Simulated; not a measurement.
InAs:
```xyz
2
Lattice="0.0000 3.0437 3.0437 3.0437 0.0000 3.0437 3.0437 3.0437 0.0000" Properties=species:S:1:pos:R:3 pbc="T T T"
In     0.0000     0.0000     0.0000
As     4.5655     4.5655     4.5655
```

Relaxed with PBEsol. Special points in fractions of this cell's reciprocal vectors: Γ (0.000, 0.000, 0.000); X (0.500, 0.000, 0.500); U (0.625, 0.250, 0.625); K (0.375, 0.375, 0.750); L (0.500, 0.500, 0.500); W (0.500, 0.250, 0.750).

Question: List the band energies nearest the Fermi level at these points for PBEsol (plane waves, PAW).

Answer: In eV from the Fermi level; about four levels below and three above (degenerate sets whole), none deeper than 8.9 eV; points with the same levels are listed once.

| k | below | above |
|---|---|---|
| Γ | -0.40 -0.02 -0.02 -0.02 | 3.84 3.84 3.84 |
| X | -5.80 -2.29 -2.29 | 1.46 1.97 8.93 |
| U | -5.67 -3.23 -1.92 | 2.02 4.15 7.13 |
| L | -5.72 -0.98 -0.98 | 0.82 4.61 4.61 |
| W | -5.66 -2.91 -2.83 | 4.08 4.19 4.86 |

Space group F-43m (zinc blende). Symmetry was held in the PBEsol relaxation; of distortions, only those at the zone centre were tested. The measured gap is 0.44 eV (E0, Γ; static lattice; as given in arXiv:2302.06325), which this level misses. The Fermi level of a semimetal is unsure by some 0.05 eV on such meshes. Scalar-relativistic: spin–orbit coupling is off unless named, which matters more the heavier the elements.

Potentials: the earlier of the program's two PAW sets. The files were generated under PBE; for other functionals the program regenerates the frozen cores, and for LDA and PBEsol the local potential too.
